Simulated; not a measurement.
System: chalcopyrite AgGaS2. Method: PBE (plane waves, PAW).

Run with plane-wave cutoff 520 eV, 8×8×8 k mesh, Fermi–Dirac smearing 0.01 eV, no spin polarisation, scalar-relativistic PAW data made under PBE.

Shape and atoms are relaxed at each volume.

Pressure at four volumes; x = ln(V/22.135 Å³). One pressure is withheld.

| V (Å³/atom) | x | P (GPa) |
|---|---|---|
| 21.250 | -0.0408 | 2.72 |
| 22.135 | 0.0000 | 0.00 |
| 22.578 | 0.0198 | -1.14 |
| 23.021 | 0.0392 | ? |

Pass a parabola P(x) through the three rows shown, estimate the bulk modulus and its pressure derivative near zero pressure, and predict the withheld pressure.

Slopes between the rows: (0.00 − (2.72))/(0.0000 − (-0.0408)) = -66.67 and (-1.14 − (0.00))/(0.0198 − (0.0000)) = -57.58 GPa. Their difference over the span 0.0606 is c = 9.09/0.0606 = 150.0 GPa, so P(x) = 2.72 + (-66.67)(x − (-0.0408)) + 150.0 (x − (-0.0408))(x − (0.0000)). At the middle row B = −dP/dx = −[-66.67 + 150.0 × 0.0408] = 60.6 GPa, and B′ = dB/dP = 2c/B = 5.0. At x = 0.0392 the parabola gives -2.14 GPa; the run gives -2.16 GPa. The Birch–Murnaghan fit to the energies at all volumes has B0 = 60.5 GPa and B′ = 4.9.

Measured, for comparison: bulk modulus 67 GPa (temperature not stated, no zero-point or thermal correction, sources range from 60.0 to 72.2; as tabulated in Toher et al. (2017), arXiv:1611.05714). Computed less measured: bulk modulus -10 % (inside the range of the sources held).
